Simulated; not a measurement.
Results of r²SCAN (PAW) for rock-salt LiBr.

Settings: plane-wave cutoff 560 eV, 10×10×10 k mesh, Fermi–Dirac smearing 0.01 eV, scalar-relativistic PAW data made under PBE.

Energies at three volumes about the minimum:

| V (Å³/atom) | E − E_lowest (meV/atom) |
|---|---|
| 20.159 | 0.74 |
| 20.570 | 0.00 |
| 20.982 | 0.69 |

Fit a parabola by hand: where is the minimum, what lattice constant follows, and what is the bulk modulus?

Slopes: (0.00 − 0.74)/(20.570 − 20.159) = -1.800 and (0.69 − 0.00)/(20.982 − 20.570) = 1.675 meV/Å³. Curvature E″ = 2 × (1.675 − (-1.800))/(20.982 − 20.159) = 8.445 meV/Å⁶. From the middle of the first interval, the slope vanishes at V0 = 20.3645 − (-1.800)/8.445 = 20.578 Å³/atom. B = V0 E″ = 20.578 × 8.445 meV/Å³ × 0.1602 GPa per meV/Å³ = 27.8 GPa. With 8 atoms in the cube, a = (8 × 20.578)^(1/3) = 5.481 Å. The full Birch–Murnaghan fit to all volumes gives V0 = 20.571 Å³/atom and B0 = 27.9 GPa.

Measured, for comparison: bulk modulus 26.3 GPa (4 K, not corrected to a static lattice; as tabulated in Doll and Stoll (1998), arXiv:cond-mat/9801031); lattice constant a 5.459 Å (low temperature, not corrected to a static lattice; as tabulated in Doll and Stoll (1998), arXiv:cond-mat/9801031). Computed less measured: bulk modulus +6 %.

The program is a code for electronic structure.
